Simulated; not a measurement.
System: antiferromagnetic bcc Cr. Method: PBE0-D3(BJ) (PAW).

Settings: plane-wave cutoff 460 eV, 10×10×10 k mesh, Fermi–Dirac smearing 0.05 eV, spin-polarised with opposed moments, scalar-relativistic PAW data made under PBE.

Pressure at four volumes; x = ln(V/13.442 Å³). One pressure is withheld.

```tsv
V (Å³/atom)	x	P (GPa)
12.603	-0.0644	?
13.084	-0.0270	3.16
13.442	0.0000	-0.20
14.091	0.0472	-5.08
```

**Question.** Pass a parabola P(x) through the three rows shown, estimate the bulk modulus and its pressure derivative near zero pressure, and predict the withheld pressure.

**Answer.** Slopes between the rows: (-0.20 − (3.16))/(0.0000 − (-0.0270)) = -124.44 and (-5.08 − (-0.20))/(0.0472 − (0.0000)) = -103.39 GPa. Their difference over the span 0.0742 is c = 21.05/0.0742 = 283.7 GPa, so P(x) = 3.16 + (-124.44)(x − (-0.0270)) + 283.7 (x − (-0.0270))(x − (0.0000)). At the middle row B = −dP/dx = −[-124.44 + 283.7 × 0.0270] = 116.8 GPa, and B′ = dB/dP = 2c/B = 4.9. At x = -0.0644 the parabola gives 8.50 GPa; the run gives 8.60 GPa. The Birch–Murnaghan fit to the energies at all volumes has B0 = 117 GPa and B′ = 4.9.

Measured, for comparison: bulk modulus 194 GPa (corrected for temperature and zero-point phonon effects, our sources range from 174 to 205; as tabulated in Levämäki et al. (2014), arXiv:1402.3671). The computed 117 GPa lies well below this whole range.

Note: the run ends in a state with moments of about 3 μB per atom and a gap of about 0.5 eV on the k mesh, whereas real chromium is a metal with far smaller moments. The cell is over a tenth larger than the published one, and the volume and bulk modulus here belong to this strongly magnetic state. The commensurate order stands in for chromium's spin-density wave.
